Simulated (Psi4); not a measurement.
# SiH2Cl2 (SMILES Cl[SiH2]Cl): M06-2X/6-311+G(d,p)

Aim: the vertical singlet–triplet gap of SiH2Cl2 at M06-2X/6-311+G**, from 2 runs. 

The calculation is run with Psi4 1.11.

5 further runs of the same task are left out: 4 that didn't finish, 1 set aside as unsound or not needed.

**What was measured.**

From NIST CCCBDB, for the gas: dipole moment 1.13 D.

The results are compared with them further down.

### 1 The molecule

SiH2Cl2: 5 atoms, total charge 0, spin state singlet. SMILES: `Cl[SiH2]Cl`. The shape is that of a PBE0-D4/def2-TZVP optimisation.

Bond lengths: Cl1–Si2 2.040 Å, Si2–Cl3 2.040 Å, Si2–H4 1.476 Å, Si2–H5 1.476 Å. Angles: Cl1–Si2–Cl3 110.1°, Cl1–Si2–H4 108.5°, Cl1–Si2–H5 108.5°, Cl3–Si2–H4 108.5°, Cl3–Si2–H5 108.5°, H4–Si2–H5 112.7°.

### 2 Energy and gradient at M06-2X/6-311+G(d,p)

Contents of input.inp:

```
memory 1600 MB

molecule geom {
  0 1
  Cl    -1.036100    -0.393400     1.609300
  Si     0.136800    -0.071700    -0.028900
  Cl    -0.799200     1.196800    -1.324000
  H      0.352000    -1.362200    -0.711200
  H      1.396500     0.556600     0.413400
  symmetry c1
}

set {
  basis                6-311+G**
  reference            rks
  puream               true
  e_convergence        1e-09
  d_convergence        1e-08
  scf_type             pk
  dft_radial_points    99
  dft_spherical_points 590
}

result, w = gradient('m06-2x', return_wfn=True)
oeprop(w, 'LOWDIN_CHARGES', 'WIBERG_LOWDIN_INDICES', 'MULLIKEN_CHARGES')
```

On the command line:

```sh
$ psi4 -i input.inp -o input.out -n 1
```

input.out:

```text
[...]
  Running in c1 symmetry.
[...]
  Nuclear repulsion =  191.963420987880852
[...]
  Multiplicity = 1
[...]
  Nalpha       = 25
  Nbeta        = 25
[...]
    Number of basis functions: 102
[...]
   @RKS iter   1: -1211.13081985389113   -1.50803e-01   3.26166e-03 DIIS/ADIIS
[...]
   @RKS iter  10: -1211.16015406947622   -2.95586e-12   2.10902e-09 DIIS
[...]
  @RKS Final Energy: -1211.16015406947622
   => Energetics <=
    Nuclear Repulsion Energy =            191.9634209878808520
    One-Electron Energy =               -2055.5088649341746532
    Two-Electron Energy =                 689.4096194997096063
    DFT Exchange-Correlation Energy =     -37.0243296228922389
    Empirical Dispersion Energy =           0.0000000000000000
    VV10 Nonlocal Energy =                  0.0000000000000000
    Total Energy =                      -1211.1601540694764481
[...]
 Multipole Moments:
 ------------------------------------------------------------------------------------
     Multipole            Electronic (a.u.)      Nuclear  (a.u.)        Total (a.u.)
 ------------------------------------------------------------------------------------
 L = 1.  Multiply by 2.5417464519 to convert [e a0] to [Debye]
 Dipole X            :         -2.7453512            3.3608640            0.6155128
 Dipole Y            :          1.2326454           -1.5089095           -0.2762642
 Dipole Z            :          0.4466086           -0.5468273           -0.1002187
 Magnitude           :                                                    0.6820716
[...]
  -Total Gradient:
     Atom            X                  Y                   Z
    ------   -----------------  -----------------  -----------------
       1        0.002124011978     0.000395165763    -0.002648796315
       2       -0.008331940572     0.003755609575     0.001337450431
       3        0.001767094895    -0.002159804955     0.002040849961
       4        0.001213953395    -0.002807204903    -0.001428583401
       5        0.003195870591     0.000830058296     0.000704257408
[...]
  Mulliken Charges: (a.u.)
   Center  Symbol    Alpha    Beta     Spin     Total
       1    CL     8.58213  8.58213  0.00000 -0.16426
       2    SI     6.76028  6.76028  0.00000  0.47945
       3    CL     8.58210  8.58210  0.00000 -0.16421
       4     H     0.53775  0.53775  0.00000 -0.07549
       5     H     0.53774  0.53774  0.00000 -0.07549
   Total alpha = 25.00000, Total beta = 25.00000, Total charge =  0.00000
  Lowdin Charges: (a.u.)
   Center  Symbol    Alpha    Beta     Spin     Total
       1    CL     8.58501  8.58501  0.00000 -0.17002
[...]
```

Run time: 80 s. Hardware: 1 thread of Intel Xeon Platinum 8259CL at 2.50GHz (Skylake/Cascade Lake), shared host; peak memory 0.73 GiB.

### 3 The triplet at the same level

Contents of input.dat:

```
memory 1.6 GB

molecule {
  0 3
  Cl
  Si 1 r2
  Cl 2 r3 1 a3
  H 2 r4 3 a4 1 d4
  H 2 r5 4 a5 3 d5

  r2 = 2.040315
  r3 = 2.040214
  a3 = 110.1195
  r4 = 1.475546
  a4 = 108.49111
  d4 = 118.60252
  r5 = 1.475545
  a5 = 112.73729
  d5 = -120.18519
  symmetry c1
}

set reference uks
set puream true
set e_convergence 1e-09
set d_convergence 1e-08
set scf_type pk
set dft_radial_points 99
set dft_spherical_points 590
set maxiter 200

e, wfn = gradient('m06-2x/6-311+G**', return_wfn=True)
oeprop(wfn, 'QUADRUPOLE', 'DIPOLE', 'WIBERG_LOWDIN_INDICES')
print_variables()
```

On the command line:

```sh
$ psi4 input.dat output.dat -n 1
```

output.dat, cut to the lines that bear on the results:

```text
[...]
  Running in c1 symmetry.
[...]
  Nuclear repulsion =  191.963401925842277
[...]
  Multiplicity = 3
[...]
  Nalpha       = 26
  Nbeta        = 24
[...]
    Number of basis functions: 102
[...]
   @UKS iter   1: -1210.84489521600858    1.35124e-01   3.35692e-03 ADIIS/DIIS
[...]
   @UKS iter  22: -1210.88081596981624   -1.63709e-11   6.95005e-09 DIIS
[...]
   @S^2 Observed:                2.006957243E+00
[...]
  @UKS Final Energy: -1210.88081596981624
   => Energetics <=
    Nuclear Repulsion Energy =            191.9634019258422768
    One-Electron Energy =               -2054.5443799385939201
    Two-Electron Energy =                 688.6894153608797069
    DFT Exchange-Correlation Energy =     -36.9892533179444953
    Empirical Dispersion Energy =           0.0000000000000000
    VV10 Nonlocal Energy =                  0.0000000000000000
    Total Energy =                      -1210.8808159698164673
[...]
  -Total Gradient:
     Atom            X                  Y                   Z
    ------   -----------------  -----------------  -----------------
       1        0.000002451829    -0.023974096055     0.057273401385
       2       -0.000007275124    -0.005143619773    -0.003428353417
       3        0.000002211626     0.045695737200    -0.042270307594
       4        0.005992223084    -0.008320817373    -0.005809567847
       5       -0.005989621704    -0.008323542876    -0.005811750672
[...]
 Multipole Moments:
 ------------------------------------------------------------------------------------
     Multipole            Electronic (a.u.)      Nuclear  (a.u.)        Total (a.u.)
 ------------------------------------------------------------------------------------
 L = 1.  Multiply by 2.5417464519 to convert [e a0] to [Debye]
 Dipole X            :         -0.0000027           -0.0000478           -0.0000505
 Dipole Y            :         -2.8453319            3.0529969            0.2076650
 Dipole Z            :         -1.9869057            2.1331773            0.1462716
 Magnitude           :                                                    0.2540081
 L = 2.  Multiply by 1.3450342976 to convert [e a0^2] to [Debye ang]
 Quadrupole XX       :        -39.9398940           10.7801504          -29.1597436
 Quadrupole XY       :         -0.0001190            0.0000836           -0.0000354
[...]
```

Wall time 2.5 min (1 thread of Intel Xeon Platinum 8259CL at 2.50GHz (Skylake/Cascade Lake), shared host); peak memory 0.73 GiB.

### 4 Results

Level: M06-2X/6-311+G**.

| quantity | value |
| --- | --- |
| singlet: total energy | -1211.16015 Eh |
| singlet: dipole moment | 1.73 D |
| singlet: HOMO energy | -10.48 eV |
| singlet: LUMO energy | 0.14 eV |
| singlet: HOMO–LUMO gap | 10.62 eV |
| singlet: largest force on an atom | 0.475 eV/Å |
| triplet: total energy | -1210.88082 Eh |
| triplet: dipole moment | 0.65 D |
| triplet: HOMO energy (highest over α and β) | -3.10 eV |
| triplet: ⟨S²⟩ | 2.007 |
| triplet: largest force on an atom | 3.201 eV/Å |
| vertical energy of the triplet above the singlet | 7.601 eV |

At this shape the triplet lies 7.60 eV (175 kcal/mol) above the singlet. The largest force (singlet) is 0.47 eV/Å: the shape isn't a stationary point for this species at this level. Mulliken charges (singlet) run from -0.16 on Cl1 to +0.48 on Si2; in a basis this large or diffuse they mean little. At M06-2X/6-311+G**: The measured dipole moment is 1.13 D (NIST CCCBDB); the computed value is 0.60 D (53 %) too high.
